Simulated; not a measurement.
Computed properties of CoSi$_{2}$

CoSi₂:
```
CELL_PARAMETERS angstrom
      0.00000     2.63709     2.63709
      2.63709     0.00000     2.63709
      2.63709     2.63709     0.00000
ATOMIC_POSITIONS crystal
  Co 0.00000 0.00000 0.00000
  Si 0.75000 0.75000 0.75000
  Si 0.25000 0.25000 0.25000
```

Space group Fm-3m (No. 225), fluorite or antifluorite type; conventional cell a = 5.274 Å, b = 5.274 Å, c = 5.274 Å, α = 90.00°, β = 90.00°, γ = 90.00°.

Method: LDA in a plane-wave PAW code. Structure relaxed to zero pressure with the same functional. Other levels are named where they apply.

Cell and energy:

```
Quantity                                                       Value
-----------------------------------------------------  -------------
Volume per atom                                             12.23 Å³
Density                                                   5.21 g/cm³
Formation energy from the elements (no fitted shifts)  -0.62 eV/atom
```

Electronic structure:

```
Item                                                                         Value
------------------------------------  --------------------------------------------
Electronic character                                             metallic (no gap)
Density of states at the Fermi level  0.33 states/eV per atom (mean over ±0.08 eV)
```

Mechanics:

```
Item                                                                           Value
--------------------------------------------  --------------------------------------
Bulk modulus (Birch–Murnaghan fit)                                           203 GPa
Pressure derivative B′                                                           4.5
Elastic constants (relaxed ions, GPa)              C11 = 276, C12 = 168, C44 = 100.0
Mechanical stability                          stable (all eigenvalues of C positive)
Hill bulk and shear moduli                                          204 and 78.2 GPa
Young's modulus                                                              208 GPa
Poisson's ratio                                                                 0.33
Debye temperature from the elastic constants                                   561 K
```

Phonons:

```
Item                                            Value
-----------------------------  ----------------------
Highest zone-centre frequency                348 cm⁻¹
Zone-centre stability          no imaginary mode at Γ
```

Measured values beside these (the calculation is for a static lattice, so differences also hold thermal and zero-point effects unless the basis says static lattice):

| quantity | measured | LDA | basis and source |
|---|---|---|---|
| a (Å) | 5.365 | 5.274 | room temperature; as given in Ganesh Hegde, R. Chris Bowen, Applied Physics Letters (2014), arXiv:1405.1317 |
| ΔH_f (eV/atom) | -0.36 | -0.62 | room temperature; 298 K; as given in Amanda Wang, Ryan Kingsbury, Matthew McDermott et al., Scientific Reports (2021), doi:10.1038/s41598-021-94550-5 |

The LDA relaxation kept the symmetry of its start. The run is not spin-polarised. As this level gives no gap, shear constants depend on the k-mesh and smearing (Fermi–Dirac, 0.1 eV here). As this level gives no gap, phonon frequencies hold no LO–TO term and depend on the k-mesh and smearing (Fermi–Dirac, 0.1 eV here). The references are the lowest solids computed at this level, not always the standard phases.

Potentials: the earlier of the program's two PAW sets. The files were generated under PBE; for other functionals the program regenerates the frozen cores, and for LDA and PBEsol the local potential too.
